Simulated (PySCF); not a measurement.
**MP2/STO-6G run of AlCl (aluminium monochloride)**

Aim: the vertical singlet–triplet gap of AlCl (aluminium monochloride) at MP2/STO-6G, from 2 runs. 

The results are computed with PySCF 2.14.0.

15 further runs of the same task are left out: 4 that didn't finish, 11 set aside as unsound or not needed.

**What is known from experiment.**

For the free AlCl molecule, ultraviolet absorption in laser-ablated gas cooled by helium puts the A¹Π(v′=0) ← X¹Σ⁺(v=0) Q branch of Al³⁵Cl, a peak of overlapping lines, at 38237.4877 ± 0.0005 cm⁻¹ [1]. Laser-induced fluorescence in a cryogenic buffer-gas beam used the same Q transitions, at a nominal wavelength of 261.5 nm [2]. A Dunham fit to the absorption data, which cover only the 0–0 and 1–1 bands, gives a minimum-to-minimum energy Tₑ of 38253.22 ± 0.02 cm⁻¹ [1]. The Q-branch peak lies about 16 cm⁻¹ below this, chiefly because the zero-point energy is smaller in the A state.

For the A state, the fit gives harmonic frequencies ωₑ of 452.54 ± 0.05 cm⁻¹ (Al³⁵Cl) and 447.19 ± 0.05 cm⁻¹ (Al³⁷Cl) [1]; anharmonicity puts the fundamentals about 11 cm⁻¹ lower. The rotational constants Bₑ are 0.24535 ± 0.00002 and 0.23958 ± 0.00002 cm⁻¹, respectively [1]. The equilibrium bond length is reported as 2.1220 Å [1], but Bₑ implies a bond about 0.002 Å longer, so the third decimal is doubtful.

For the a³Π₁ state, two experimental Tₑ values quoted from earlier work are 24593.84 and 24855.46 cm⁻¹ [1]. Their difference is close to the zero-point energy of the triplet state, so the higher value may refer to its v=0 level, counted from the ground-state minimum, rather than to its own minimum. The same two experiments give a³Π₁–a³Π₀ splittings of 65.84 and 62.36 cm⁻¹, and a³Π₂–a³Π₁ splittings of 64.16 and 64.29 cm⁻¹ [1]; the spread is thus much larger for the lower interval.

Sources

[1] "Spectroscopy on the $A^1\Pi \leftarrow X^1\Sigma^+$ Transition of Buffer-Gas Cooled AlCl" (2021, arXiv:2105.01211)
[2] "Low Duty Cycle Pulsed UV Technique for Spectroscopy of Aluminum Monochloride" (2024, arXiv:2406.03483)

The runs below aren't set against these values.

## 1. The system as given

The species is AlCl (2 atoms), meant as a singlet with charge 0. SMILES: `[Al][Cl]`. The bond length is the measured one.

Bond lengths: Al1–Cl2 2.130 Å.

## 2. The energy at MP2/STO-6G

File input.py:

```python
from pyscf import gto, mp

mol = gto.M(
    atom='''
Al   0.000000   0.000000   0.000000
Cl   0.000000   0.000000   2.130113
''',
    basis='sto-6g',
    spin=0,
    max_memory=1860,
    verbose=3,
)

hf = mol.RHF()
hf.conv_tol = 1e-10
hf.kernel()
if not hf.converged:
    hf = hf.newton().run(hf.mo_coeff, hf.mo_occ)

pt = mp.MP2(hf, frozen=10).run()
e_tot = pt.e_tot
print('Final energy', e_tot)
```

Launch:

```sh
$ OMP_NUM_THREADS=1 python input.py
```

The log of the run:

```text
converged SCF energy = -699.022434493562
E(RMP2) = -699.046696072298  E_corr = -0.024261578736212
E(SCS-RMP2) = -699.050062485363  E_corr = -0.0276279918008281
Final energy -699.0466960722982
```

Wall time 0.76 s (1 thread of Arm Neoverse V2, shared host); peak memory 0.12 GiB.

## 3. The triplet at the same level

File start.xyz:

```xyz
2
AlCl
Al     0.000000     0.000000     0.000000
Cl     0.000000     0.000000     2.130113
```

File calc.py:

```python
from pyscf import gto, scf, mp

system = gto.Mole()
system.atom = 'start.xyz'
system.max_memory = 1860
system.basis = 'sto-6g'
system.spin = 2
system.verbose = 3
system.build()

myscf = scf.UHF(system)
myscf.conv_tol = 1e-10
myscf.kernel()
if not myscf.converged:
    myscf = myscf.newton().run(myscf.mo_coeff, myscf.mo_occ)

pt = mp.MP2(myscf, frozen=10).run()
energy = pt.e_tot
print(f'total energy: {energy:.8f} hartree')
```

Launch:

```sh
$ OMP_NUM_THREADS=1 python calc.py
```

The log of the run:

```text
WARN: HOMO 0.217422122695417 >= LUMO -0.230713472979082

converged SCF energy = -698.880701070367  <S^2> = 2.0007488  2S+1 = 3.0004992
E(UMP2) = -698.889066656839  E_corr = -0.00836558647126829
E(SCS-UMP2) = -698.889736626927  E_corr = -0.00903555655938227
total energy: -698.88906666 hartree
```

It took 0.7 s on 1 thread of Arm Neoverse V2, shared host; peak memory 0.12 GiB.

## 4. Results

Level: MP2/STO-6G, 10 core orbitals frozen.

| quantity | value |
| --- | --- |
| singlet: total energy | -699.04670 Eh |
| singlet: dipole moment (Hartree–Fock density) | 4.34 D |
| singlet: HOMO energy (Hartree–Fock orbitals) | -5.91 eV |
| singlet: LUMO energy (Hartree–Fock orbitals) | 8.72 eV |
| singlet: HOMO–LUMO gap (Hartree–Fock orbitals) | 14.63 eV |
| singlet: correlation energy (10 core orbitals frozen) | -24.3 mEh |
| triplet: total energy | -698.88907 Eh |
| triplet: dipole moment (Hartree–Fock density) | 5.24 D |
| triplet: HOMO energy (Hartree–Fock orbitals) (highest over α and β) | -2.28 eV |
| triplet: LUMO energy (Hartree–Fock orbitals) (lowest over α and β) | 4.88 eV |
| triplet: correlation energy (10 core orbitals frozen) | -8.4 mEh |
| triplet: ⟨S²⟩ of the reference determinant | 2.001 |
| vertical energy of the triplet above the singlet | 4.289 eV |

**Reading.** At this shape the triplet lies 4.29 eV (99 kcal/mol) above the singlet. In a minimal basis such a difference can be off by several eV, whatever the method.
